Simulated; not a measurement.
VN (rock salt, space group No. 225), plane-wave PAW PBE, all energies at zero smearing, with the estimated change up to a 700 eV cutoff added, with one set of potentials and settings (totals compare only within such a set). Cell of 2 atoms (1 V, 1 N): -3298.359 eV.

| element | reference phase | E (eV/atom) |
|---|---|---|
| V | Im-3m, 1 atoms in the cell | -2912.4140 |
| N | Pa-3, 8 atoms in the cell | -384.0325 |

Formation energy per atom, worked out: (-3298.359 − 1×(-2912.4140) − 1×(-384.0325))/2 = -0.956 eV/atom (-92 kJ per mol of atoms), at 0 K, without zero-point energy or fitted corrections.

Measured, for comparison: ΔH_f (eV/atom) -1.13 [room temperature; 298 K; as given in Rico Friedrich, Stefano Curtarolo, The Journal of Chemical Physics (2024), arXiv:2310.18187] against -0.96. The calculation is for a static lattice.

Space group Fm-3m (rock salt). The PBE relaxation kept the symmetry of its start. The workflow began spin-polarised and lost its moments. The references are the lowest solids computed at this level, not always the standard phases (solids in place of the gases).

Potentials: the later of the program's two PAW sets.
